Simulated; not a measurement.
**CHAl (triplet): from Hartree-Fock to the top rungs, cc-pVDZ**

Aim: climb from Hartree-Fock through coupled cluster and multireference methods for CHAl (triplet) at one geometry and basis, and see what each rung misses.

Computed with an electronic-structure code, Gaussian basis. Level: cc-pVDZ, core rule «outside noble gas», up to 6 orbitals frozen.

To be run: UHF; CCSD(T) on ROHF; CCSD(T) on UHF; BCCD(T) on ROHF; CISD; CCSDT(Q) on ROHF; CCSDT(Q) on UHF; CISDTQ; CCSDTQ on ROHF; CCSDTQ on UHF; CASSCF and MRCISD+Q, 8 electrons in 9 orbitals; CASSCF and NEVPT2, 8 electrons in 9 orbitals; Full CI.

12 further runs of the same task are left out: 5 for a known fault of the program, 1 that didn't finish, 6 set aside as unsound or not needed.

### Step 1. The system

The geometry is a PBE0/def2-TZVP stationary point (not a proven minimum).

3 atoms, charge 0, spin multiplicity 3.

Atoms are counted from 1 here; the program's logs count them from 0.

Bond lengths: Al1–C2 1.916 Å, Al1–H3 1.601 Å. Angles: C2–Al1–H3 180.0°.

In the tables R marks a restricted open-shell determinant and U an unrestricted one; 'valence' is the active space of 8 electrons in 9 orbitals; energies count from the table's Hartree-Fock row.

### Step 2. UHF

Input file in.yaml:

```yaml
crystal:
  periodic: [false, false, false]
  atoms:
    - {symbol: Al, position_ang: [0.000000, 0.000000, 0.105100]}
    - {symbol: C, position_ang: [0.000000, 0.000000, -1.811100]}
    - {symbol: H, position_ang: [0.000000, 0.000000, 1.706000]}
basis:
  gaussian: {orbitals: cc-pVDZ}
magnetization: {spin_polarized: true, initial_magnetization: 2}
hamiltonian: {xc: hf}
output: {orbitals: {seedname: orbitals}}
```

On the command line:

```console
$ dft run in.yaml --threads 1 --pin off --events-out ev --progress --plain --max-ram 3968MiB --backend cpu
```

Output:

```text
Functional definition: HF
  name "HF"
  cite "Fock, Z. Phys. 61, 126 (1930) doi:10.1007/BF01340294"
  parent pbe
  exchange = exact_x
  correlation = 0
357 factors; integrals over basis functions are off by at most 9.9e-4 eV
mean field evaluation 1: about -7622.9187 eV, gradient 1.1e1 eV
mean field evaluation 2: about -7622.9200 eV, gradient 1.1e1 eV
mean field evaluation 4: about -7623.8575 eV, gradient 1.5e0 eV
mean field evaluation 8: about -7623.8839 eV, gradient 2.0e-3 eV
mean field evaluation 16: about -7623.7028 eV, gradient 1.4e0 eV
mean field evaluation 32: about -7623.7517 eV, gradient 7.8e-1 eV
mean field evaluation 64: about -7623.1496 eV, gradient 1.3e0 eV
mean field evaluation 96: about -7621.3565 eV, gradient 1.0e0 eV
mean field evaluation 128: about -7623.8828 eV, gradient 5.0e-2 eV
mean field evaluation 160: about -7605.1634 eV, gradient 1.2e1 eV
mean field evaluation 192: about -7622.7811 eV, gradient 1.5e-1 eV
mean field -7623.88391644 eV, -280.1725662751 hartree, gradient 1.9e-5 eV, S^2 2.008600; 8 other end points of the search recorded, 0 dependent functions left out
reference -7623.88391644 eV, -280.1725662751 hartree; 11, 9 occupied and 26, 28 virtual orbitals, 357 factors
Total energy: -7623.88391644 eV, -280.1725662751 hartree
```

Wall time 0.88 s (1 thread of AMD EPYC 7R13, shared host).

From the report: ⟨S²⟩ of the determinant 2.009 (pure triplet: 2.00).

### Step 3. CCSD(T) on ROHF

Changes to in.yaml since step 2:

```diff
@@ -8,4 +8,3 @@
   gaussian: {orbitals: cc-pVDZ}
-magnetization: {spin_polarized: true, initial_magnetization: 2}
-hamiltonian: {xc: hf}
-output: {orbitals: {seedname: orbitals}}
+magnetization: {spin_polarized: false, initial_magnetization: 2}
+correlation: {method: ccsd_t, electrons: outside_noble_gas}
```

The command is unchanged.

Output, cut to the lines that bear on the results:

```text
Functional definition: HF
  name "HF"
  cite "Fock, Z. Phys. 61, 126 (1930) doi:10.1007/BF01340294"
  parent pbe
[...]
357 factors; integrals over basis functions are off by at most 9.9e-4 eV
[...]
mean field -7623.79844138 eV, -280.1694251247 hartree, gradient 2.2e-6 eV, S^2 2.000000; 7 other end points of the search recorded, 0 dependent functions left out
[...]
determinant -7623.79844138 eV, -280.1694251247 hartree, with singles and doubles -7628.64265752 eV, -280.3474467841 hartree
determinant -7622.81651280 eV, -280.1333399149 hartree, with singles and doubles -7627.86929748 eV, -280.3190263269 hartree
determinant -7620.91829931 eV, -280.0635818558 hartree, with singles and doubles -7625.38189053 eV, -280.2276158073 hartree
determinant -7620.75284118 eV, -280.0575013817 hartree, with singles and doubles -7625.35239171 eV, -280.2265317459 hartree
6 core orbitals not correlated: weight in the atoms' cores, before any rotation towards them, 1.000 or more for the frozen orbitals, at most 0.000 for the correlated occupied ones
reference -7623.79844138 eV, -280.1694251247 hartree; 5, 3 occupied and 26, 28 virtual orbitals, 357 factors
second order -3.98571666 eV of doubles, -0.05396920 eV of singles
cycle   1  -4.84463065 eV  change   -4.1e-4 eV  update   1.2e-3
[...]
cycle   9  -4.84516971 eV  change   -1.9e-6 eV  update   2.6e-6
perturbative correction -0.22358031 eV, -0.0082164249 hartree
Total energy: -7628.86719140 eV, -280.3556982522 hartree
```

Run time: 1.6 s. Hardware: 1 thread of AMD EPYC 7R13, shared host.

From the report: correlation -5.0688 eV; T1 0.035; largest double amplitude 0.08.

### Step 4. CCSD(T) on UHF

Changes to in.yaml since step 3:

```diff
@@ -8,3 +8,3 @@
   gaussian: {orbitals: cc-pVDZ}
-magnetization: {spin_polarized: false, initial_magnetization: 2}
+magnetization: {spin_polarized: true, initial_magnetization: 2}
 correlation: {method: ccsd_t, electrons: outside_noble_gas}
```

Launched as before.

Output, cut to the lines that bear on the results:

```text
Functional definition: HF
  name "HF"
  cite "Fock, Z. Phys. 61, 126 (1930) doi:10.1007/BF01340294"
  parent pbe
[...]
357 factors; integrals over basis functions are off by at most 9.9e-4 eV
[...]
mean field -7623.88391644 eV, -280.1725662751 hartree, gradient 1.6e-6 eV, S^2 2.008600; 19 other end points of the search recorded, 0 dependent functions left out
determinant -7623.88391644 eV, -280.1725662751 hartree, with singles and doubles -7628.64474428 eV, -280.3475234711 hartree
determinant -7623.66670332 eV, -280.1645838403 hartree, with singles and doubles -7627.86518760 eV, -280.3188752917 hartree
determinant -7621.39501122 eV, -280.0811006953 hartree, with singles and doubles -7625.40855414 eV, -280.2285956769 hartree
determinant -7621.27808683 eV, -280.0768038032 hartree, with singles and doubles -7625.31202894 eV, -280.2250484415 hartree
determinant -7621.15912059 eV, -280.0724318743 hartree, with singles and doubles -7625.38312685 eV, -280.2276612414 hartree
determinant -7621.12272746 eV, -280.0710944515 hartree, with singles and doubles -7625.38472245 eV, -280.2277198787 hartree
determinant -7620.92443533 eV, -280.0638073503 hartree, with singles and doubles -7625.35896216 eV, -280.2267732054 hartree
determinant -7619.80340166 eV, -280.0226101229 hartree, with singles and doubles -7624.29322305 eV, -280.1876080154 hartree
6 core orbitals not correlated: weight in the atoms' cores, before any rotation towards them, 1.000 or more for the frozen orbitals, at most 0.000 for the correlated occupied ones
reference -7623.88391644 eV, -280.1725662751 hartree; 5, 3 occupied and 26, 28 virtual orbitals, 357 factors
second order -3.93714873 eV of doubles, -0.00000000 eV of singles
cycle   1  -4.76135633 eV  change   -5.3e-4 eV  update   1.4e-3
[...]
cycle   9  -4.76196597 eV  change    7.2e-7 eV  update   3.3e-6
perturbative correction -0.22161387 eV, -0.0081441594 hartree
Total energy: -7628.86749627 eV, -280.3557094560 hartree
```

It took 4.2 s on 1 thread of AMD EPYC 7R13, shared host.

From the report: ⟨S²⟩ of the determinant 2.009 (pure triplet: 2.00); correlation -4.9836 eV; T1 0.036; largest double amplitude 0.08.

### Step 5. BCCD(T) on ROHF

Changes to in.yaml since step 4:

```diff
@@ -8,3 +8,3 @@
   gaussian: {orbitals: cc-pVDZ}
-magnetization: {spin_polarized: true, initial_magnetization: 2}
-correlation: {method: ccsd_t, electrons: outside_noble_gas}
+magnetization: {spin_polarized: false, initial_magnetization: 2}
+correlation: {method: bccd_t, electrons: outside_noble_gas}
```

Same command.

Output, cut to the lines that bear on the results:

```text
Functional definition: HF
  name "HF"
  cite "Fock, Z. Phys. 61, 126 (1930) doi:10.1007/BF01340294"
  parent pbe
[...]
357 factors; integrals over basis functions are off by at most 9.9e-4 eV
[...]
mean field -7623.79844138 eV, -280.1694251247 hartree, gradient 2.2e-6 eV, S^2 2.000000; 7 other end points of the search recorded, 0 dependent functions left out
[...]
determinant -7623.79844138 eV, -280.1694251247 hartree, with singles and doubles -7628.64265752 eV, -280.3474467841 hartree
determinant -7622.81651280 eV, -280.1333399149 hartree, with singles and doubles -7627.86929748 eV, -280.3190263269 hartree
determinant -7620.91829931 eV, -280.0635818558 hartree, with singles and doubles -7625.38189053 eV, -280.2276158073 hartree
determinant -7620.75284118 eV, -280.0575013817 hartree, with singles and doubles -7625.35239171 eV, -280.2265317459 hartree
6 core orbitals not correlated: weight in the atoms' cores, before any rotation towards them, 1.000 or more for the frozen orbitals, at most 0.000 for the correlated occupied ones
reference -7623.79844138 eV, -280.1694251247 hartree; 5, 3 occupied and 26, 28 virtual orbitals, 357 factors
second order -3.98571666 eV of doubles, -0.05396920 eV of singles
cycle   1  -4.81755362 eV  change    2.7e-2 eV  update   2.2e-2
[...]
cycle  12  -4.81963753 eV  change    1.8e-6 eV  update   4.8e-6
perturbative correction -0.24066376 eV, -0.0088442299 hartree
Total energy: -7628.85874267 eV, -280.3553877670 hartree
```

Run time: 1.8 s. Hardware: 1 thread of AMD EPYC 7R13, shared host.

From the report: correlation -5.0603 eV; largest double amplitude 0.08.

### Step 6. CISD

Changes to in.yaml since step 5:

```diff
@@ -9,2 +9,2 @@
 magnetization: {spin_polarized: false, initial_magnetization: 2}
-correlation: {method: bccd_t, electrons: outside_noble_gas}
+correlation: {active_space: {ras: {orbitals: [3, 2, 26], electrons: 8, max_holes: 2, max_particles: 2}, fixed_orbitals: true}}
```

Launched as before.

Output:

```text
Functional definition: HF
  name "HF"
  cite "Fock, Z. Phys. 61, 126 (1930) doi:10.1007/BF01340294"
  parent pbe
  exchange = exact_x
  correlation = 0
357 factors; integrals over basis functions are off by at most 9.9e-4 eV
mean field evaluation 1: about -7623.0907 eV, gradient 1.2e1 eV
mean field evaluation 2: about -7623.0921 eV, gradient 1.2e1 eV
mean field evaluation 4: about -7623.7492 eV, gradient 3.4e0 eV
mean field evaluation 8: about -7623.7984 eV, gradient 8.3e-5 eV
mean field evaluation 16: about -7623.6716 eV, gradient 2.2e0 eV
mean field evaluation 32: about -7622.8160 eV, gradient 2.4e-1 eV
mean field -7623.79844138 eV, -280.1694251247 hartree, gradient 2.2e-6 eV, S^2 2.000000; 5 other end points of the search recorded, 0 dependent functions left out
reference -7623.79844138 eV, -280.1694251247 hartree; 11, 9 occupied and 26, 28 virtual orbitals, 357 factors
state -7628.36562605 eV, -280.3372660654 hartree
Total energy: -7628.36562605 eV, -280.3372660654 hartree
```

Run time: 0.99 s. Hardware: 1 thread of AMD EPYC 7R13, shared host.

From the report: 14,768 determinants.

### Step 7. CCSDT(Q) on ROHF

Changes to in.yaml since step 6:

```diff
@@ -9,2 +9,2 @@
 magnetization: {spin_polarized: false, initial_magnetization: 2}
-correlation: {active_space: {ras: {orbitals: [3, 2, 26], electrons: 8, max_holes: 2, max_particles: 2}, fixed_orbitals: true}}
+correlation: {method: ccsdt_q, electrons: outside_noble_gas}
```

The command is unchanged.

Output, cut to the lines that bear on the results:

```text
Functional definition: HF
  name "HF"
  cite "Fock, Z. Phys. 61, 126 (1930) doi:10.1007/BF01340294"
  parent pbe
[...]
662 factors; integrals over basis functions are off by at most 2.1e-7 eV
[...]
mean field -7623.79848878 eV, -280.1694268666 hartree, gradient 2.3e-6 eV, S^2 2.000000; 7 other end points of the search recorded, 0 dependent functions left out
[...]
determinant -7623.79848878 eV, -280.1694268666 hartree, with singles and doubles -7628.64271011 eV, -280.3474487167 hartree
determinant -7622.81655678 eV, -280.1333415310 hartree, with singles and doubles -7627.86934142 eV, -280.3190279417 hartree
determinant -7620.91835267 eV, -280.0635838165 hartree, with singles and doubles -7625.38194869 eV, -280.2276179448 hartree
determinant -7620.75290635 eV, -280.0575037764 hartree, with singles and doubles -7625.35246377 eV, -280.2265343940 hartree
6 core orbitals not correlated: weight in the atoms' cores, before any rotation towards them, 1.000 or more for the frozen orbitals, at most 0.000 for the correlated occupied ones
reference -7623.79848878 eV, -280.1694268666 hartree; 5, 3 occupied and 26, 28 virtual orbitals, 662 factors
second order -3.98574033 eV of doubles, -0.05396882 eV of singles
cycle   1  -4.54611822 eV  change   -5.1e-1 eV  update   1.0e-1
[...]
cycle  22  -5.12177262 eV  change   -1.3e-7 eV  update   7.0e-7
perturbative correction -0.02160976 eV, -0.0007941441 hartree
Total energy: -7628.94187116 eV, -280.3584426828 hartree
```

Wall time 7 s (1 thread of AMD EPYC 7R13, shared host).

From the report: correlation -5.1434 eV; T1 0.037; largest double amplitude 0.10.

### Step 8. CCSDT(Q) on UHF

Changes to in.yaml since step 7:

```diff
@@ -8,3 +8,3 @@
   gaussian: {orbitals: cc-pVDZ}
-magnetization: {spin_polarized: false, initial_magnetization: 2}
+magnetization: {spin_polarized: true, initial_magnetization: 2}
 correlation: {method: ccsdt_q, electrons: outside_noble_gas}
```

Launched as before.

Output, cut to the lines that bear on the results:

```text
Functional definition: HF
  name "HF"
  cite "Fock, Z. Phys. 61, 126 (1930) doi:10.1007/BF01340294"
  parent pbe
[...]
662 factors; integrals over basis functions are off by at most 2.1e-7 eV
[...]
mean field -7623.88396353 eV, -280.1725680056 hartree, gradient 1.5e-6 eV, S^2 2.008601; 19 other end points of the search recorded, 0 dependent functions left out
determinant -7623.88396353 eV, -280.1725680056 hartree, with singles and doubles -7628.64479629 eV, -280.3475253825 hartree
determinant -7623.66674594 eV, -280.1645854062 hartree, with singles and doubles -7627.86522969 eV, -280.3188768384 hartree
determinant -7621.39506909 eV, -280.0811028220 hartree, with singles and doubles -7625.40861199 eV, -280.2285978032 hartree
determinant -7621.27815203 eV, -280.0768061993 hartree, with singles and doubles -7625.31209270 eV, -280.2250507844 hartree
determinant -7621.15918391 eV, -280.0724342014 hartree, with singles and doubles -7625.38319455 eV, -280.2276637293 hartree
determinant -7621.12278164 eV, -280.0710964426 hartree, with singles and doubles -7625.38478831 eV, -280.2277222991 hartree
determinant -7620.92449993 eV, -280.0638097242 hartree, with singles and doubles -7625.35903451 eV, -280.2267758643 hartree
determinant -7619.80346078 eV, -280.0226122952 hartree, with singles and doubles -7624.29329224 eV, -280.1876105582 hartree
6 core orbitals not correlated: weight in the atoms' cores, before any rotation towards them, 1.000 or more for the frozen orbitals, at most 0.000 for the correlated occupied ones
reference -7623.88396353 eV, -280.1725680056 hartree; 5, 3 occupied and 26, 28 virtual orbitals, 662 factors
second order -3.93717118 eV of doubles, -0.00000000 eV of singles
cycle   1  -4.44475292 eV  change   -5.1e-1 eV  update   1.0e-1
[...]
cycle  22  -5.03708573 eV  change    1.2e-8 eV  update   6.7e-7
perturbative correction -0.02555815 eV, -0.0009392449 hartree
Total energy: -7628.94660742 eV, -280.3586167369 hartree
```

It took 10 s on 1 thread of AMD EPYC 7R13, shared host.

From the report: ⟨S²⟩ of the determinant 2.009 (pure triplet: 2.00); correlation -5.0626 eV; T1 0.039; largest double amplitude 0.10.

### Step 9. CISDTQ

Changes to in.yaml since step 8:

```diff
@@ -8,3 +8,3 @@
   gaussian: {orbitals: cc-pVDZ}
-magnetization: {spin_polarized: true, initial_magnetization: 2}
-correlation: {method: ccsdt_q, electrons: outside_noble_gas}
+magnetization: {spin_polarized: false, initial_magnetization: 2}
+correlation: {active_space: {ras: {orbitals: [3, 2, 26], electrons: 8, max_holes: 4, max_particles: 4}, fixed_orbitals: true}}
```

On the command line:

```console
$ dft run in.yaml --threads 2 --pin off --events-out ev --progress --plain --max-ram 47616MiB --backend cuda --devices 0, --max-vram 37GiB
```

Output:

```text
Functional definition: HF
  name "HF"
  cite "Fock, Z. Phys. 61, 126 (1930) doi:10.1007/BF01340294"
  parent pbe
  exchange = exact_x
  correlation = 0
357 factors; integrals over basis functions are off by at most 9.9e-4 eV
mean field evaluation 1: about -7623.0907 eV, gradient 1.2e1 eV
mean field evaluation 2: about -7623.0921 eV, gradient 1.2e1 eV
mean field evaluation 4: about -7623.7494 eV, gradient 3.4e0 eV
mean field evaluation 8: about -7623.7984 eV, gradient 8.3e-5 eV
mean field evaluation 16: about -7623.6702 eV, gradient 2.2e0 eV
mean field evaluation 32: about -7622.8160 eV, gradient 2.4e-1 eV
mean field -7623.79844138 eV, -280.1694251247 hartree, gradient 2.2e-6 eV, S^2 2.000000; 5 other end points of the search recorded, 0 dependent functions left out
reference -7623.79844138 eV, -280.1694251247 hartree; 11, 9 occupied and 26, 28 virtual orbitals, 357 factors
state -7628.91965481 eV, -280.3576262469 hartree
Total energy: -7628.91965481 eV, -280.3576262469 hartree
```

It took 23 s on 1 × H100 (card shared with other runs) with 2 threads of AMD EPYC 7R13, shared host; peak host memory 0.83 GiB.

From the report: 4,293,188 determinants.

### Step 10. CCSDTQ on ROHF

Changes to in.yaml since step 9:

```diff
@@ -9,2 +9,2 @@
 magnetization: {spin_polarized: false, initial_magnetization: 2}
-correlation: {active_space: {ras: {orbitals: [3, 2, 26], electrons: 8, max_holes: 4, max_particles: 4}, fixed_orbitals: true}}
+correlation: {method: ccsdtq, electrons: outside_noble_gas}
```

The command is unchanged.

Output, cut to the lines that bear on the results:

```text
Functional definition: HF
  name "HF"
  cite "Fock, Z. Phys. 61, 126 (1930) doi:10.1007/BF01340294"
  parent pbe
[...]
662 factors; integrals over basis functions are off by at most 2.1e-7 eV
[...]
mean field -7623.79848878 eV, -280.1694268666 hartree, gradient 2.3e-6 eV, S^2 2.000000; 7 other end points of the search recorded, 0 dependent functions left out
[...]
determinant -7623.79848878 eV, -280.1694268666 hartree, with singles and doubles -7628.64270866 eV, -280.3474486636 hartree
determinant -7622.81655678 eV, -280.1333415310 hartree, with singles and doubles -7627.86934081 eV, -280.3190279191 hartree
determinant -7620.91835267 eV, -280.0635838165 hartree, with singles and doubles -7625.38194756 eV, -280.2276179032 hartree
determinant -7620.75290635 eV, -280.0575037764 hartree, with singles and doubles -7625.35246268 eV, -280.2265343540 hartree
6 core orbitals not correlated: weight in the atoms' cores, before any rotation towards them, 1.000 or more for the frozen orbitals, at most 0.000 for the correlated occupied ones
reference -7623.79848878 eV, -280.1694268666 hartree; 5, 3 occupied and 26, 28 virtual orbitals, 662 factors
second order -3.98574033 eV of doubles, -0.05396882 eV of singles
cycle   1  -4.54611988 eV  change   -5.1e-1 eV  update   1.0e-1
[...]
cycle  24  -5.14426681 eV  change   -1.8e-7 eV  update   8.5e-7
Total energy: -7628.94275559 eV, -280.3584751850 hartree
```

Wall time 32 s (1 × H100 (card shared with other runs) with 2 threads of AMD EPYC 7R13, shared host); peak host memory 0.86 GiB.

From the report: correlation -5.1443 eV; T1 0.036; largest double amplitude 0.10.

### Step 11. CCSDTQ on UHF

Changes to in.yaml since step 10:

```diff
@@ -8,3 +8,3 @@
   gaussian: {orbitals: cc-pVDZ}
-magnetization: {spin_polarized: false, initial_magnetization: 2}
+magnetization: {spin_polarized: true, initial_magnetization: 2}
 correlation: {method: ccsdtq, electrons: outside_noble_gas}
```

Same command.

Output, cut to the lines that bear on the results:

```text
Functional definition: HF
  name "HF"
  cite "Fock, Z. Phys. 61, 126 (1930) doi:10.1007/BF01340294"
  parent pbe
[...]
662 factors; integrals over basis functions are off by at most 2.1e-7 eV
[...]
mean field -7623.88396353 eV, -280.1725680056 hartree, gradient 1.5e-6 eV, S^2 2.008601; 19 other end points of the search recorded, 0 dependent functions left out
determinant -7623.88396353 eV, -280.1725680056 hartree, with singles and doubles -7628.64479479 eV, -280.3475253274 hartree
determinant -7623.66674594 eV, -280.1645854062 hartree, with singles and doubles -7627.86522718 eV, -280.3188767461 hartree
determinant -7621.39506909 eV, -280.0811028220 hartree, with singles and doubles -7625.40861204 eV, -280.2285978048 hartree
determinant -7621.27815203 eV, -280.0768061993 hartree, with singles and doubles -7625.31209082 eV, -280.2250507156 hartree
determinant -7621.15918391 eV, -280.0724342014 hartree, with singles and doubles -7625.38319234 eV, -280.2276636480 hartree
determinant -7621.12278163 eV, -280.0710964424 hartree, with singles and doubles -7625.38481655 eV, -280.2277233366 hartree
determinant -7620.92449993 eV, -280.0638097242 hartree, with singles and doubles -7625.35903299 eV, -280.2267758084 hartree
determinant -7619.80346078 eV, -280.0226122952 hartree, with singles and doubles -7624.29329137 eV, -280.1876105262 hartree
6 core orbitals not correlated: weight in the atoms' cores, before any rotation towards them, 1.000 or more for the frozen orbitals, at most 0.000 for the correlated occupied ones
reference -7623.88396353 eV, -280.1725680056 hartree; 5, 3 occupied and 26, 28 virtual orbitals, 662 factors
second order -3.93717118 eV of doubles, -0.00000000 eV of singles
cycle   1  -4.44475457 eV  change   -5.1e-1 eV  update   1.0e-1
[...]
cycle  24  -5.05923680 eV  change   -5.9e-8 eV  update   8.8e-7
Total energy: -7628.94320032 eV, -280.3584915285 hartree
```

Run time: 47 s. Hardware: 1 × H100 (card shared with other runs) with 2 threads of AMD EPYC 7R13, shared host; peak host memory 0.86 GiB.

From the report: ⟨S²⟩ of the determinant 2.009 (pure triplet: 2.00); correlation -5.0592 eV; T1 0.038; largest double amplitude 0.10.

(Continued in part 2 of 2.)
